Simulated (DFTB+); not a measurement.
DFTB+ input (SCC-DFTB): The folder sk holds the Slater-Koster set scc that CP2K ships.

```
Geometry = xyzFormat {
8

C      1.37760322     0.01843291     0.01132496
C      0.10270912     0.44661529    -0.00225393
H      2.05690146     0.90275969     0.01081884
H     -0.21628020     1.51104003    -0.01231293
C     -1.08779556    -0.49380738    -0.00560757
H     -0.72120087    -1.52504187     0.00461626
H     -1.74458285    -0.35197269     0.86878207
H     -1.72993823    -0.36423013    -0.89268502
}
Driver = GeometryOptimization {
  Optimizer = Rational {}
  MaxSteps = 500
  OutputPrefix = "geo_end"
  Convergence { GradElem = 1e-5 }
}
Hamiltonian = DFTB {
  SCC = Yes
  SCCTolerance = 1e-8
  MaxSCCIterations = 300
  Charge = -1
  SlaterKosterFiles = Type2FileNames {
    Prefix = "sk/"
    Separator = ""
    Suffix = ".spl"
    LowerCaseTypeName = Yes
  }
  MaxAngularMomentum {
    C = "p"
    H = "s"
  }
  Filling = Fermi { Temperature [K] = 0 }
}
ParserOptions { ParserVersion = 14 }
```

Output:

```
|===============================================================================
|
|  DFTB+ development version
|
|  Copyright (C) 2006 - 2025  DFTB+ developers group
|
|===============================================================================
|
|  When publishing results obtained with DFTB+, please cite the following
|  reference:
|
|    Recent Developments in DFTB+, a Software Package for Efficient Atomistic
|    Quantum Mechanical Simulations, J. Phys. Chem. A 129, 5373−5390 (2025).
|    [https://doi.org/10.1021/acs.jpca.5c01146]
|
|  You should also cite additional publications crediting the parametrization
|  data you use. Please consult the documentation of the SK-files for the
|  references.
|
|===============================================================================

Reading input file 'dftb_in.hsd'
Parser version: 14

--------------------------------------------------------------------------------
Reading SK-files:
./sk/cc.spl
./sk/ch.spl
./sk/hh.spl
Done.

Processed input in HSD format written to 'dftb_pin.hsd'

Starting initialization...
--------------------------------------------------------------------------------
WARNING!
-> Dipole printed for a charged system : origin dependent quantity
Mode:                        Geometry optimisation relaxation
Self consistent charges:     Yes
SCC-tolerance:                 0.100000E-07
Max. scc iterations:                    300
Shell resolved Hubbard:      No
Spin polarisation:           No
Nr. of up electrons:             9.000000
Nr. of down electrons:           9.000000
Periodic boundaries:         No
Electronic solver:           Relatively robust
Mixer:                       Broyden mixer
Mixing parameter:                  0.200000
Nr. of chrg. vec. in memory:            300
Max. SCC-cycles:                        300
Max. nr. of geometry steps:             500
Electronic temperature:              0.100000E-07 H      0.272114E-06 eV
Initial charges:             Set automatically (system chrg:  -0.100E+01)
Included shells:             C:  s, p
                             H:  s
Extra options:
                             Mulliken analysis
Force type                   original

[...]
gradient norm  2.0976463E-05 H/a0    max. gradient  9.6625075E-06 H/a0
step length    2.1663292E-05 a0      max. step      1.0208694E-05 a0

Geometry converged

 Fermi distribution function

Geometry optimization step: 41

********************************************************************************
 iSCC Total electronic   Diff electronic      SCC error
    5   -0.70489917E+01    0.88817842E-15    0.12848398E-08
********************************************************************************

 Total charge:    -1.00000000

 Atomic gross charges (e)
 Atom           Charge
    1      -0.66407521
    2      -0.10457208
    3      -0.02700792
    4      -0.05870909
    5      -0.12460125
    6       0.01697071
    7      -0.01900261
    8      -0.01900255

Nr. of electrons (up):     18.00000000
Atom populations (up)
 Atom       Population
    1       4.66407521
    2       4.10457208
    3       1.02700792
    4       1.05870909
    5       4.12460125
    6       0.98302929
    7       1.01900261
    8       1.01900255

l-shell populations (up)
 Atom Sh.   l       Population
    1   1   0       1.51082083
    1   2   1       3.15325438
    2   1   0       1.20413901
    2   2   1       2.90043307
    3   1   0       1.02700792
    4   1   0       1.05870909
    5   1   0       1.24891723
    5   2   1       2.87568402
    6   1   0       0.98302929
    7   1   0       1.01900261
    8   1   0       1.01900255

Orbital populations (up)
 Atom Sh.   l   m       Population  Label
    1   1   0   0       1.51082083  s
    1   2   1  -1       1.37021103  p_y
    1   2   1   0       0.82521899  p_z
    1   2   1   1       0.95782436  p_x
    2   1   0   0       1.20413901  s
    2   2   1  -1       0.83794060  p_y
    2   2   1   0       1.16452243  p_z
    2   2   1   1       0.89797004  p_x
    3   1   0   0       1.02700792  s
    4   1   0   0       1.05870909  s
    5   1   0   0       1.24891723  s
    5   2   1  -1       0.97659792  p_y
    5   2   1   0       0.91539325  p_z
    5   2   1   1       0.98369285  p_x
    6   1   0   0       0.98302929  s
    7   1   0   0       1.01900261  s
    8   1   0   0       1.01900255  s

Fermi level:                         0.1887902058 H            5.1372 eV
Band energy:                        -2.0301642294 H          -55.2436 eV
TS:                                  0.0000000000 H            0.0000 eV
Band free energy (E-TS):            -2.0301642294 H          -55.2436 eV
Extrapolated E(0K):                 -2.0301642294 H          -55.2436 eV
Input / Output electrons (q):     18.0000000000     18.0000000000

Energy H0:                          -7.2140067602 H         -196.3031 eV
Energy SCC:                          0.1650150295 H            4.4903 eV
Total Electronic energy:            -7.0489917307 H         -191.8128 eV
Repulsive energy:                    0.1032917795 H            2.8107 eV
Total energy:                       -6.9456999512 H         -189.0021 eV
Extrapolated to 0:                  -6.9456999512 H         -189.0021 eV
Total Mermin free energy:           -6.9456999512 H         -189.0021 eV
Force related energy:               -6.9456999512 H         -189.0021 eV

Non-constrained calculation

SCC converged

Full geometry written in geo_end.{xyz|gen}

Warning: dipole moment is not defined absolutely!
Dipole moment:   -1.50336040   -0.21344426   -0.01101116 au
Dipole moment:   -3.82116130   -0.54252123   -0.02798757 Debye

Geometry converged
```

The dipole moment of an ion depends on the origin.
